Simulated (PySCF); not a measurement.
Method: PBE0-D3(BJ)/def2-TZVP (PySCF).

```python
import json, numpy as np
from pyscf import gto, dft
from fastk import lowrank_exchange
atoms = """
F     -0.413742    -0.850337    -0.918028
C      0.000000    -0.000000     0.000000
F     -0.061859     1.226776    -0.477729
F     -0.769159    -0.095656     1.065962
F      1.244760    -0.280783     0.329796
"""
def scf(charge, spin, dm0=None):
    mol = gto.M(atom=atoms, basis='def2-tzvp', ecp={}, charge=charge, spin=spin, verbose=4, max_memory=5040)
    mf = dft.KS(mol, xc='pbe0').density_fit(auxbasis="def2-universal-jkfit")
    mf.disp = 'd3bj'
    mf.grids.level = 3
    mf.conv_tol = 1e-8
    mf.max_cycle = 60
    mf.kernel(dm0)
    if not mf.converged:
        mf = mf.newton().run(mf.mo_coeff, mf.mo_occ).undo_soscf()
    return mf
mf = scf(0, 0)
lowrank_exchange(mf)  # same exchange matrices as the stock routine, built faster for response steps
e, occ = np.ravel(mf.mo_energy), np.ravel(mf.mo_occ)
ev = 27.211386245988
occupied, empty = np.sort(e[occ > 0]) * ev, np.sort(e[occ == 0]) * ev
print("highest occupied levels (eV):", np.round(occupied[-6:], 3))
print("lowest empty levels (eV):", np.round(empty[:6], 3))
res = dict(converged=bool(mf.converged), energy=mf.e_tot, dispersion=float(mf.get_dispersion()) if mf.do_disp() else 0.0, nlc=bool(mf.do_nlc()), nao=mf.mol.nao, cycles=mf.cycles,
           occupied=occupied[-8:].tolist(), empty=empty[:8].tolist(), dipole=mf.dip_moment().tolist(), s2=float(mf.spin_square()[0]),
           mulliken=mf.mulliken_pop(verbose=3)[1].tolist(), meta_lowdin=mf.mulliken_meta(verbose=3)[1].tolist())
mf.grids = dft.gen_grid.Grids(mf.mol).set(level=1).build()  # coarser grid for the response steps
for singlet, n in ((True, 6), (False, 3)):
    td = mf.TDA(); td.singlet = singlet; td.nstates = n; td.conv_tol = 1e-4; td.kernel(); td.analyze(verbose=3)
    res["singlets" if singlet else "triplets"] = dict(e=(td.e * ev).tolist(), converged=np.ravel(td.converged).tolist(), f=td.oscillator_strength().tolist() if singlet else None)
json.dump(res, open("result.json", "w"))
```

Output (fastk is a local helper that only speeds up exchange builds; the second block of atomic charges is the meta-Löwdin one):

```
nuclear repulsion = 206.221218616784
number of shells = 55
number of NR pGTOs = 230
number of NR cGTOs = 155
basis = def2-tzvp
ecp = {}

******** <class 'pyscf.df.df_jk.DFRKS'> ********
method = DFRKS
initial guess = minao
damping factor = 0
level_shift factor = 0
DIIS = <class 'pyscf.scf.diis.CDIIS'>
diis_start_cycle = 1
diis_space = 8
diis_damp = 0
SCF conv_tol = 1e-08
SCF conv_tol_grad = None
SCF max_cycles = 60
direct_scf = False
XC library pyscf.dft.libxc version 7.1.2
    S. Lehtola, C. Steigemann, M. J. T. Oliveira, and M. A. L. Marques,  SoftwareX 7, 1–5 (2018)
XC functionals = pbe0
    C. Adamo and V. Barone,  J. Chem. Phys. 110, 6158 (1999)
    M. Ernzerhof and G. E. Scuseria,  J. Chem. Phys. 110, 5029 (1999)
radial grids:
    Treutler-Ahlrichs [JCP 102, 346 (1995); DOI:10.1063/1.469408] (M4) radial grids

becke partition: Becke, JCP 88, 2547 (1988); DOI:10.1063/1.454033
grids dens level: 3
symmetrized grids: False
small_rho_cutoff = 0
Initial guess from minao.
tot grids = 71168
******** <class 'pyscf.df.df.DF'> ********
auxbasis = def2-universal-jkfit
Calc dispersion correction with DFTD3.
Parameters: xc=pbe0, version=d3bj, atm=False
init E= -438.09190105247
  HOMO = -0.478527796916197  LUMO = 0.0904567953229645  gap/eV = 15.48286
cycle= 1 E= -437.112040835755  delta_E= 0.98  |g|= 1.02  |ddm|= 1.94
  HOMO = -0.423294765919024  LUMO = 0.0834756630478514  gap/eV = 13.78993
cycle= 2 E= -436.945794384102  delta_E= 0.166  |g|= 1.52  |ddm|= 0.999
  HOMO = -0.466927974621893  LUMO = 0.0992164872756227  gap/eV = 15.40558
cycle= 3 E= -437.274661020052  delta_E= -0.329  |g|= 0.0237  |ddm|= 0.573
  HOMO = -0.461324299623727  LUMO = 0.102215075092872  gap/eV = 15.33469
cycle= 4 E= -437.274726207619  delta_E= -6.52e-05  |g|= 0.014  |ddm|= 0.0195
  HOMO = -0.463630352400093  LUMO = 0.101320962814913  gap/eV = 15.37311
cycle= 5 E= -437.274752294838  delta_E= -2.61e-05  |g|= 0.00118  |ddm|= 0.00784
  HOMO = -0.463506974986903  LUMO = 0.101378682114468  gap/eV = 15.37132
cycle= 6 E= -437.2747525159  delta_E= -2.21e-07  |g|= 0.000189  |ddm|= 0.000824
  HOMO = -0.463532683237026  LUMO = 0.101366799933928  gap/eV = 15.37170
cycle= 7 E= -437.274752523061  delta_E= -7.16e-09  |g|= 1.84e-05  |ddm|= 0.000138
  HOMO = -0.46352977825754  LUMO = 0.10136740540003  gap/eV = 15.37164
Extra cycle  E= -437.274752523047  delta_E= 1.31e-11  |g|= 2.22e-05  |ddm|= 1.62e-05
converged SCF energy = -437.274752523047
highest occupied levels (eV): [-13.793 -13.793 -13.793 -12.613 -12.613 -12.613]
lowest empty levels (eV): [2.758 4.46  4.46  4.46  6.252 6.252]
Calc dispersion correction with DFTD3.
Parameters: xc=pbe0, version=d3bj, atm=False
Dipole moment(X, Y, Z, Debye): -0.00001,  0.00002,  0.00000
 ** Mulliken atomic charges  **
charge of    0F =     -0.13828
charge of    1C =      0.55312
charge of    2F =     -0.13828
charge of    3F =     -0.13828
charge of    4F =     -0.13828
 ** Mulliken atomic charges  **
charge of    0F =     -0.25015
charge of    1C =      1.00061
charge of    2F =     -0.25015
charge of    3F =     -0.25015
charge of    4F =     -0.25015
tot grids = 26384

******** <class 'pyscf.tdscf.rks.TDA'> for <class 'pyscf.df.df_jk.DFRKS'> ********
nstates = 6 singlet
deg_eia_thresh = 1.000e-03
wfnsym = None
conv_tol = 0.0001
eigh lindep = 1e-12
eigh level_shift = 0
eigh max_cycle = 100

Excitation energies (eV)
[13.60317376 13.60320302 13.60322214 14.93066533 14.93068054 14.9307278 ]

** Singlet excitation energies and oscillator strengths **
Excited State   1:     13.60317 eV     91.14 nm  f=0.0000
Excited State   2:     13.60320 eV     91.14 nm  f=0.0000
Excited State   3:     13.60322 eV     91.14 nm  f=0.0000
Excited State   4:     14.93067 eV     83.04 nm  f=0.1935
Excited State   5:     14.93068 eV     83.04 nm  f=0.1935
Excited State   6:     14.93073 eV     83.04 nm  f=0.1935

******** <class 'pyscf.tdscf.rks.TDA'> for <class 'pyscf.df.df_jk.DFRKS'> ********
nstates = 3 triplet
deg_eia_thresh = 1.000e-03
wfnsym = None
conv_tol = 0.0001
eigh lindep = 1e-12
eigh level_shift = 0
eigh max_cycle = 100

Excitation energies (eV)
[13.12693639 13.12702278 13.12711284]

** Triplet excitation energies and oscillator strengths **
Excited State   1:     13.12694 eV     94.45 nm  f=0.0000
Excited State   2:     13.12702 eV     94.45 nm  f=0.0000
Excited State   3:     13.12711 eV     94.45 nm  f=0.0000
```

Cost: very roughly 40 core-seconds.
